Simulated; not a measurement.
For rock-salt YN, rVV10 (PAW) gives:

lattice constant a: 4.929 Å
bulk modulus B0: 159 GPa

Q: What does B3LYP (VWN-RPA form) (PAW) give for the same quantities?

A: 
- lattice constant a: 4.924 Å (falls by 0.1 %)
- bulk modulus: 164 GPa (goes up by 3.1 %)

For comparison: lattice constant a 4.877 Å (measured, temperature not stated, not corrected to a static lattice; as tabulated in Soto et al. (2007), arXiv:cond-mat/0703568).

Changes are worked out from the printed values.

Unless a cell is named, each level is at its own relaxed cell (rVV10 14.97, B3LYP (VWN-RPA form) 14.92 Å³/atom).

The program's density-functional and Hartree–Fock values are scalar-relativistic unless marked +SOC, with PAW data made under PBE.
